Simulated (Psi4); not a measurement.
# HBS (hydrogen boron sulfide) at BHLYP/def2-TZVPPD

What is the energy change on altering one bond length of HBS (hydrogen boron sulfide) at BHLYP/def2-TZVPPD? 

Program for the calculation: Psi4 1.11.

**Measured values to compare with.**

From NIST CCCBDB, for the gas: dipole moment 1.3 D.

The runs below are set against these values where they give the same quantity.

### 1 The molecule

HBS: 3 atoms, total charge 0, spin state singlet. As SMILES, `B=S`. The shape is that of a PBE0-D4/def2-TZVP optimisation.

Bond lengths: B1–S2 1.598 Å, B1–H3 1.175 Å. Angles: S2–B1–H3 180.0°.

### 2 Energy and forces at BHLYP/def2-TZVPPD

Contents of calc.dat:

```
memory 2200 mb

molecule {
  0 1
  B     -0.038660    -0.014560     0.134750
  S      0.399170     0.147640    -1.393290
  H     -0.360510    -0.133080     1.258530
  symmetry c1
  no_reorient
  no_com
}

set basis def2-TZVPPD
set reference rks
set puream true
set e_convergence 1e-09
set d_convergence 1e-08
set scf_type pk
set dft_radial_points 99
set dft_spherical_points 590

e, wfn = gradient('bhhlyp', return_wfn=True)
print_variables()
```

Launch:

```sh
psi4 -i calc.dat -o calc.out -n 1
```

calc.out, shortened:

```text
[...]
  Running in c1 symmetry.
[...]
  Nuclear repulsion =   31.801084826958359
[...]
  Multiplicity = 1
[...]
  Nalpha       = 11
  Nbeta        = 11
[...]
    Number of basis functions: 105
[...]
   @RKS iter   1:  -423.60658133754788   -4.87982e-01   3.63889e-03 DIIS/ADIIS
[...]
   @RKS iter   9:  -423.65635246687208   -1.47793e-11   4.65100e-09 DIIS
[...]
    Orbital Energies [Eh]
    ---------------------
    Doubly Occupied:
       1A    -90.040304     2A     -8.325409     3A     -7.145999
       4A     -6.180003     5A     -6.179484     6A     -6.179484
       7A     -0.829864     8A     -0.558355     9A     -0.443950
      10A     -0.347687    11A     -0.347687
[...]
  @RKS Final Energy:  -423.65635246687208
   => Energetics <=
    Nuclear Repulsion Energy =             31.8010848269583590
    One-Electron Energy =                -646.6981584312255791
    Two-Electron Energy =                 206.6985338213353884
    DFT Exchange-Correlation Energy =     -15.4578126839402579
    Empirical Dispersion Energy =           0.0000000000000000
    VV10 Nonlocal Energy =                  0.0000000000000000
    Total Energy =                       -423.6563524668720788
[...]
 Multipole Moments:
 ------------------------------------------------------------------------------------
     Multipole            Electronic (a.u.)      Nuclear  (a.u.)        Total (a.u.)
 ------------------------------------------------------------------------------------
 L = 1.  Multiply by 2.5417464519 to convert [e a0] to [Debye]
 Dipole X            :        -11.1983218           11.0226024           -0.1757194
 Dipole Y            :         -4.1400105            4.0749298           -0.0650807
 Dipole Z            :         39.0887825          -38.4755042            0.6132783
 Magnitude           :                                                    0.6412668
[...]
  -Total Gradient:
     Atom            X                  Y                   Z
    ------   -----------------  -----------------  -----------------
       1       -0.000507343456    -0.000231205276     0.001739508319
       2        0.002264916706     0.000855744432    -0.007892624133
       3       -0.001757456681    -0.000624493616     0.006152710674
[...]
```

Run time: 9.6 s. Hardware: 1 thread of Intel Xeon 6975P-C (Granite Rapids), shared host; peak memory 0.9 GiB.

### 3 The distorted shape, same level

Contents of bhs_ase.py:

```python
import numpy as np
from ase.calculators.psi4 import Psi4
from ase import Atoms

a = Atoms(['B', 'S', 'H'], positions=[
    [0.009618, 0.003218, -0.033820],
    [0.447448, 0.165418, -1.561860],
    [-0.360510, -0.133080, 1.258530],
])
calc = Psi4(atoms=a, method='bhhlyp', basis='def2-TZVPPD', memory='2200MB', num_threads=1, charge=0, multiplicity=1, label='bhs')
calc.psi4.set_options({'puream': True, 'e_convergence': 1e-09, 'd_convergence': 1e-08, 'scf_type': 'pk', 'dft_radial_points': 99, 'dft_spherical_points': 590})
a.calc = calc

forces = a.get_forces()
print(f'energy: {a.get_potential_energy():.6f} eV')
print('forces / eV A^-1')
print(np.round(forces, 5))
```

Launch:

```sh
python bhs_ase.py
```

bhs.dat, shortened:

```text
[...]
  Running in c1 symmetry.
[...]
  Nuclear repulsion =   31.324854810120019
[...]
  Multiplicity = 1
[...]
  Nalpha       = 11
  Nbeta        = 11
[...]
    Number of basis functions: 105
[...]
   @RKS iter   1:  -423.59340955455139   -4.98303e-01   3.66045e-03 ADIIS/DIIS
[...]
   @RKS iter   9:  -423.64268683931078   -2.40448e-11   7.23353e-09 DIIS
[...]
    Orbital Energies [Eh]
    ---------------------
    Doubly Occupied:
       1A    -90.042431     2A     -8.327502     3A     -7.161653
       4A     -6.182161     5A     -6.181524     6A     -6.181524
       7A     -0.832188     8A     -0.527264     9A     -0.438875
      10A     -0.349412    11A     -0.349412
[...]
  @RKS Final Energy:  -423.64268683931078
   => Energetics <=
    Nuclear Repulsion Energy =             31.3248548101200193
    One-Electron Energy =                -645.7447816376009087
    Two-Electron Energy =                 206.2100726136259254
    DFT Exchange-Correlation Energy =     -15.4328326254557950
    Empirical Dispersion Energy =           0.0000000000000000
    VV10 Nonlocal Energy =                  0.0000000000000000
    Total Energy =                       -423.6426868393107839
[...]
 Multipole Moments:
 ------------------------------------------------------------------------------------
     Multipole            Electronic (a.u.)      Nuclear  (a.u.)        Total (a.u.)
 ------------------------------------------------------------------------------------
 L = 1.  Multiply by 2.5417464519 to convert [e a0] to [Debye]
 Dipole X            :          0.1707961           -0.3385902           -0.1677941
 Dipole Y            :          0.0625332           -0.1246659           -0.0621327
 Dipole Z            :         -0.5966175            1.1822448            0.5856273
 Magnitude           :                                                    0.6123518
[...]
  -Total Gradient:
     Atom            X                  Y                   Z
    ------   -----------------  -----------------  -----------------
       1        0.016146647861     0.005906864302    -0.056406294909
       2        0.002097660051     0.000792874119    -0.007309525243
       3       -0.018244188853    -0.006699691458     0.063715406694
[...]
```

The script printed:

```text
energy: -11527.904688 eV
forces / eV A^-1
[[-0.83029 -0.30374  2.90053]
 [-0.10787 -0.04077  0.37587]
 [ 0.93815  0.34451 -3.27638]]
```

Run time: 9.6 s. Hardware: 1 thread of Intel Xeon 6975P-C (Granite Rapids), shared host; peak memory 0.91 GiB.

### 4 Summary of results

Level: BHLYP/def2-TZVPPD.

| quantity | value |
| --- | --- |
| first shape: total energy | -423.65635 Eh |
| first shape: dipole moment | 1.63 D |
| first shape: HOMO energy | -9.46 eV |
| first shape: LUMO energy | -0.28 eV |
| first shape: HOMO–LUMO gap | 9.18 eV |
| first shape: largest force on an atom | 0.425 eV/Å |
| distorted shape: total energy | -423.64269 Eh |
| distorted shape: dipole moment | 1.56 D |
| distorted shape: HOMO energy | -9.51 eV |
| distorted shape: LUMO energy | -0.29 eV |
| distorted shape: HOMO–LUMO gap | 9.22 eV |
| distorted shape: largest force on an atom | 3.425 eV/Å |
| energy change with the B1–H3 bond stretched from 1.175 to 1.351 Å | 0.372 eV |

With the B1–H3 bond stretched from 1.175 to 1.351 Å the energy rises by 0.37 eV (35.9 kJ/mol). The first shape isn't relaxed at this level, so the change isn't measured from a minimum. The largest force (first shape) is 0.42 eV/Å: the shape isn't a stationary point for this species at this level. The measured dipole moment is 1.30 D (NIST CCCBDB); the computed value is 0.33 D (25 %) too high.
